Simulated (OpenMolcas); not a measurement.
**revTPSS/6-31G(d,p) (spherical functions) run of C2H7N (dimethylamine)**

Aim: the energy change on altering one bond length of C2H7N (dimethylamine) at revTPSS/6-31G** (spherical functions), from 2 runs. 

Program for the calculation: OpenMolcas 26.06.

**What was measured.**

From NIST CCCBDB, for the gas: dipole moment 1.03 D.

The results are compared with them further down.

## (1) The structure to begin with

The species is C2H7N (10 atoms), meant as a singlet with charge 0. SMILES: `CNC`. The shape is that of a PBE0-D4/def2-TZVP optimisation.

Bond lengths: C1–N2 1.445 Å, N2–C3 1.445 Å, C1–H4 1.092 Å, C1–H5 1.094 Å, C1–H6 1.104 Å, N2–H7 1.011 Å, C3–H8 1.094 Å, C3–H9 1.092 Å, C3–H10 1.104 Å. Some angles: C1–N2–C3 112.8°, C1–N2–H7 109.8°, C3–N2–H7 109.8°, N2–C1–H4 110.0°, N2–C1–H5 109.4°, N2–C1–H6 114.0°, N2–C3–H8 109.4°, N2–C3–H9 110.0°, N2–C3–H10 114.0°, H4–C1–H5 107.5°.

## (2) Energy and forces at revTPSS/6-31G(d,p) (spherical functions)

job.inp

```
* C2H7N Kohn-Sham DFT
>>> EXPORT MOLCAS_PRINT=2

&gateway
 baslib=$CurrDir
 coord
 10
 angstrom
 C       -0.856700       0.407300      -0.748800
 N       -0.459900      -0.174400       0.512500
 C        0.945800      -0.503900       0.558500
 H       -1.910600       0.690500      -0.714000
 H       -0.740700      -0.334800      -1.544500
 H       -0.268400       1.295100      -1.038900
 H       -0.689100       0.456900       1.268600
 H        1.158300      -1.294800      -0.167100
 H        1.207400      -0.885700       1.547500
 H        1.613700       0.343700       0.326200
 basis=6-31Gss
 group=NoSym

&seward

&scf
 ksdft=2
 1.0 MGGA_X_REVTPSS
 1.0 MGGA_C_REVTPSS
 prorbitals=1 1

&alaska
```

The basis set 6-31G** is read from a file made from the Basis Set Exchange's data (not shown).

The run is started by

```
$ export MOLCAS_MEM=1860
$ pymolcas job.inp > job.log
```

Output, cut to the lines that bear on the results:

```text
--- Start Module: gateway ---
[...]
--- Stop Module: gateway /rc=_RC_ALL_IS_WELL_ ---
[...]
      Basis functions           77
[...]
--- Start Module: scf ---
[...]
       Convergence after  11 Iterations
[...]
::    Total KS-DFT energy                            -135.1480484093
[...]
      Total spin, S                                     0.0000000000
[...]
      Total electronic charge=   26.000000
      Total            charge=   -0.000000
[...]
      Dipole Moment (debye):
      Origin of the operator (angstrom)=   -0.1109   -0.0739    0.1014
                   X=  3.4133E-01               Y=  8.5796E-01               Z=  1.2728E-01           Total=  9.3210E-01
      Quadrupole Moment (debye*angstrom):
[...]
--- Stop Module: scf /rc=_RC_ALL_IS_WELL_ ---
[...]
--- Start Module: alaska ---
[...]
 *              Molecular gradients               *
 **************************************************
  Irreducible representation: a
 ------------------------------------------------------------------------------------------
                              X                       Y                       Z
 ------------------------------------------------------------------------------------------
  C1                1.12225709850300E-03   -3.23521302137308E-03    4.89951575842085E-03
  N2                7.59183595495205E-03    1.17685326833712E-02   -2.26198005082612E-03
  C3               -5.97876458920332E-03    3.36697394674346E-04   -3.28600823156444E-04
  H4                4.20071673811284E-03   -1.18643023952325E-03   -7.26623279719008E-04
  H5               -9.73870111159014E-04    3.32157857981352E-03    2.76769602019122E-03
  H6               -2.51522643921764E-03   -4.55789942574558E-03    2.12420855486894E-03
  H7                1.39624549261286E-03   -6.84945979336282E-03   -6.69236515486382E-03
  H8               -2.58226102764825E-04    2.97564563800368E-03    3.32340987918478E-03
[...]
--- Stop Module: alaska /rc=_RC_ALL_IS_WELL_ ---
[...]
```

Wall time 15 s (1 thread of Arm Neoverse V1, shared host); peak memory 0.44 GiB.

## (3) The distorted shape at the same level

job.inp

```
* C2H7N Kohn-Sham DFT
>>> EXPORT MOLCAS_PRINT=2

&gateway
  baslib
  $CurrDir
  coord
  10
  angstrom
  C        0.724146      -0.017499      -0.801000
  N        1.120946      -0.599199       0.460300
  C        2.526646      -0.928699       0.506300
  H       -1.910600       0.690500      -0.714000
  H        0.840146      -0.759599      -1.596700
  H        1.312446       0.870301      -1.091100
  H        0.891746       0.032101       1.216400
  H        2.739146      -1.719599      -0.219300
  H        2.788246      -1.310499       1.495300
  H        3.194546      -0.081099       0.274000
  basis
  6-31Gss
  group
  NoSym

&seward

&scf
  ksdft
  2
  1.0 MGGA_X_REVTPSS
  1.0 MGGA_C_REVTPSS
  prorbitals
  1 1

&alaska
```

The basis set 6-31G** is read from a file made from the Basis Set Exchange's data (not shown).

The run is started by

```
$ export MOLCAS_MEM=1860
$ pymolcas job.inp > job.log
```

Output, cut to the lines that bear on the results:

```text
--- Start Module: gateway ---
[...]
--- Stop Module: gateway /rc=_RC_ALL_IS_WELL_ ---
[...]
      Basis functions           77
[...]
--- Start Module: scf ---
[...]
       Convergence after  24 Iterations
[...]
::    Total KS-DFT energy                            -134.9567279143
[...]
      Total spin, S                                     0.0000000000
[...]
      Total electronic charge=   26.000000
      Total            charge=   -0.000000
[...]
      Dipole Moment (debye):
      Origin of the operator (angstrom)=    1.4346   -0.4892    0.0504
                   X=  3.3237E+00               Y= -6.1909E-02               Z=  6.9184E-01           Total=  3.3955E+00
      Quadrupole Moment (debye*angstrom):
[...]
--- Stop Module: scf /rc=_RC_ALL_IS_WELL_ ---
[...]
--- Start Module: alaska ---
[...]
 *              Molecular gradients               *
 **************************************************
  Irreducible representation: a
 ------------------------------------------------------------------------------------------
                              X                       Y                       Z
 ------------------------------------------------------------------------------------------
  C1               -1.82977407389648E-02    1.52458316355877E-02   -1.31489466891326E-02
  N2                3.36964944209930E-02   -1.30865303563530E-02    1.53629869450627E-02
  C3               -1.53762435554299E-02    1.02008309530359E-02    5.32290587656470E-03
  H4               -3.24464373432050E-02    8.28125609002650E-03    1.49460788541907E-03
  H5                1.11171363488964E-02    2.97237620069879E-03    1.84797503538769E-03
  H6                2.16018725393290E-02   -1.58044762029306E-02   -3.78227457582492E-03
  H7                2.66569855986276E-04   -9.11996308362673E-03   -6.00031846443638E-03
  H8               -8.95328428515807E-04    2.98276021179644E-03    2.86851905093011E-03
[...]
--- Stop Module: alaska /rc=_RC_ALL_IS_WELL_ ---
[...]
```

It took 24 s on 1 thread of Arm Neoverse V1, shared host; peak memory 0.44 GiB.

## (4) Summary of results

At revTPSS/6-31G** (spherical functions):

| quantity | value |
| --- | --- |
| first shape: total energy | -135.14805 Eh |
| first shape: dipole moment | 0.93 D |
| first shape: HOMO energy | -4.75 eV |
| first shape: LUMO energy | 2.21 eV |
| first shape: HOMO–LUMO gap | 6.96 eV |
| first shape: largest force on an atom | 0.729 eV/Å |
| distorted shape: total energy | -134.95673 Eh |
| distorted shape: dipole moment | 3.40 D |
| distorted shape: HOMO energy | -5.34 eV |
| distorted shape: LUMO energy | -3.87 eV |
| distorted shape: HOMO–LUMO gap | 1.47 eV |
| distorted shape: largest force on an atom | 2.020 eV/Å |
| energy change with the C1–H4 bond stretched from 1.092 to 2.730 Å | 5.206 eV |

**Reading.** One bond (distorted shape) is far stretched, which a spin-restricted single reference describes badly; a broken-symmetry solution may lie lower. With the C1–H4 bond stretched from 1.092 to 2.730 Å the energy rises by 5.21 eV (502 kJ/mol). The first shape isn't relaxed at this level, so the change isn't measured from a minimum. A restricted reference can't describe the breaking bond well at this length. The largest force (first shape) is 0.73 eV/Å: the shape isn't a stationary point for this species at this level. Experiment gives 1.03 D for the dipole moment (NIST CCCBDB), so the computed value is 0.10 D (10 %) too low. Mulliken charges (distorted shape) run from -0.45 on N2 to +0.27 on H7; they depend strongly on the basis.
